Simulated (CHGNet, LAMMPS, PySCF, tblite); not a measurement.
Cohesive energy of rock-salt LiCl: levels of theory against measurement

Reference value: 3.59 eV/atom (measured, static lattice: zero-point vibration energy added; as tabulated in Mejia-Rodriguez and Trickey (2018), arXiv:1807.09216).

```csv
level (code),value (eV/atom),cell (Å³/atom),error (eV/atom)
EIM (LAMMPS),3.58,16.91,-0.01
GFN1-xTB (tblite),4.43,14.73,+0.84
GFN2-xTB (tblite),3.94,16.36,+0.35
CHGNet 0.3.0,3.25,17.03,-0.34
CHGNet-r²SCAN,3.61,16.46,+0.02
PBE0 (PySCF),3.37 ± 0.04,16.68,-0.22
Hartree–Fock (PySCF),2.77 ± 0.05,18.03,-0.82
MP2 (PySCF),3.76 ± 0.1,15.75,+0.17
CCSD(T) (PySCF),3.66 ± 0.1,16.20,+0.07
```

Leaving aside EIM (such potentials are often fitted to it), GFN1-xTB (doubt noted below), GFN2-xTB (doubt noted below), CHGNet 0.3.0 (doubt noted below), CHGNet-r²SCAN (doubt noted below): Of the ranked levels CCSD(T) (+0.07 eV/atom) comes nearest by its central value, but its bar overlaps that of MP2 (+0.17 eV/atom), so the order of these two isn't settled. Farthest off among them: Hartree–Fock (-0.82 eV/atom). Within 0.3 eV/atom: PBE0, MP2, CCSD(T).

A ± on a computed value is a rough bar: the spread of its extrapolation, a floor set from checks against published values, or a statistical error. GFN1-xTB, GFN2-xTB: the free atoms are run in the same model without spin. GFN1-xTB, GFN2-xTB: the method was fitted mainly to molecules. GFN1-xTB, GFN2-xTB: the run uses a supercell at the zone centre in place of a k mesh. CHGNet 0.3.0, CHGNet-r²SCAN: free atoms can lie outside what these potentials were trained on. CHGNet 0.3.0: the energies of CHGNet 0.3.0 can hold anion corrections fitted to measured formation enthalpies. Each level is taken at its own relaxed cell.

Empirical potentials (EIM) are fitted to chosen data: where that held the value shown, agreement is built in, and what lay outside the fit can be far off. Machine-learned potentials (CHGNet 0.3.0, CHGNet-r²SCAN) are trained on DFT data: a solid inside that data is no test of them.

Differences are worked out from the printed values.
